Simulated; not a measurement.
# N₄O₂: geometry and frequencies

The task, for N₄O₂: geometry and frequencies.

Method: the levels named in each step.

**1. The system as given**

Bond lengths: N1–N2 1.105 Å, N2–O3 1.151 Å, N4–N5 1.106 Å, N5–O6 1.149 Å. Angles: N1–N2–O3 179.2°, N4–N5–O6 179.8°.

As a file:

```xyz
6

N     0.9993    2.3676   -0.8124
N     0.9646    1.3093   -1.1282
O     0.9363    0.2102   -1.4700
N    -0.6014   -0.1607    0.9050
N    -0.9444   -1.1861    1.1372
O    -1.3023   -2.2501    1.3810
```

**2. A rough first relaxation, PBE-D4/def2-SVP**

Contents of input.yaml:

```yaml
crystal:
  periodic: [false, false, false]
  atoms:
    - { symbol: "N", position_ang: [0.99926, 2.36756, -0.81237] }
    - { symbol: "N", position_ang: [0.96455, 1.30932, -1.1282] }
    - { symbol: O, position_ang: [0.93629, 0.21023, -1.46996] }
    - { symbol: "N", position_ang: [-0.60135, -0.16069, 0.90504] }
    - { symbol: "N", position_ang: [-0.94439, -1.18614, 1.13719] }
    - { symbol: O, position_ang: [-1.30228, -2.25007, 1.38097] }
basis:
  gaussian: { orbitals: def2-SVP }
hamiltonian:
  xc: pbe
  dispersion: d4
relax:
  f_tol: 0.03
  max_steps: 200
```

The run is started by

```bash
> dft run input.yaml --threads 4 --pin off --max-ram 10240MiB --backend cpu --events-out ev --progress --plain --runs-dir out
```

After this run come: Relaxation, PBE0-D4/def2-TZVPP; Frequencies, PBE0-D4/def2-TZVPP.

**Question.** What will these runs give? Wanted: N1–N2 at PBE0-D4/def2-TZVPP; N2–O3 at PBE0-D4/def2-TZVPP; N4–N5 at PBE0-D4/def2-TZVPP; frequencies at PBE0-D4/def2-TZVPP.

**Answer**, as computed:

| quantity | value |
| --- | --- |
| N1–N2 at PBE0-D4/def2-TZVPP | 1.117 Å |
| N2–O3 at PBE0-D4/def2-TZVPP | 1.176 Å |
| N4–N5 at PBE0-D4/def2-TZVPP | 1.118 Å |
| frequencies at PBE0-D4/def2-TZVPP | 20 to 2411 cm⁻¹ |

The geometry at PBE0-D4/def2-TZVPP gives a rotational constant A of 0.31727 cm⁻¹ for the commonest isotopes; measured is 0.309171 cm⁻¹ (quoted in “Intermolecular vibrational states far above the van der Waals minimum: combination bands of the polar N2O dimer”, 2021, arxiv:2102.01833), a miss of +2.6 %. Ground-state constants hold zero-point motion. No mode is imaginary, so the geometry is a minimum.

**Sources of the measured values.**

“Intermolecular vibrational states far above the van der Waals minimum: combination bands of the polar N2O dimer”, 2021, arxiv:2102.01833 quotes, for the gas of N4O2: rotational constant 0.309171 cm⁻¹.

Run times: 3 timed runs behind this (inputs of 6 atoms) took 3.6 to 52 s of wall time each, on 4 threads of Intel Xeon Platinum 8488C (Sapphire Rapids). For example: PBE0-D4/def2-TZVPP vibrational analysis, 47 s; PBE0-D4/def2-TZVPP relaxation, 52 s. Each time covers all that its run computed. The hosts were shared with other jobs. The program was a development build.
